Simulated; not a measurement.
A calculation on 1T (CdI2-type) PtS2 returned lattice constant a 3.552 Å, lattice parameter c 5.126 Å, equilibrium volume per atom 18.67 Å³/atom.

For reference: lattice constant a 3.542 Å (measured, temperature not stated, no zero-point or thermal correction; as tabulated in Björkman (2014), arXiv:1406.2436); lattice parameter c 5.036 Å (measured, temperature not stated, zero-point anharmonic expansion removed (computed with revB86b-DF2); no thermal correction; as tabulated in Björkman (2014), arXiv:1406.2436).

Q: Which level of theory produced these numbers?
(A) HSE06
(B) r²SCAN+SOC
(C) r²SCAN
(D) r²SCAN+rVV10

A: D, r²SCAN+rVV10

The others give: r²SCAN+SOC 3.546 Å, 5.632 Å, 20.44 Å³/atom; r²SCAN 3.548 Å, 5.618 Å, 20.41 Å³/atom; HSE06 3.526 Å, 6.402 Å, 22.97 Å³/atom.

Unless a cell is named, each level is at its own relaxed cell (HSE06 22.97, r²SCAN 20.41, r²SCAN+SOC 20.44, r²SCAN+rVV10 18.67 Å³/atom).

Caveats: for a layered or molecular solid the relaxed cell lies over 5 % above the published volume, where the minimum can be shallow (r²SCAN+SOC, r²SCAN, HSE06); the cell comes from a level without a dispersion term, which matters for the spacing of layers, chains or molecules (r²SCAN+SOC, r²SCAN, HSE06). The program's density-functional and Hartree–Fock values are scalar-relativistic unless marked +SOC, with PAW data made under PBE.
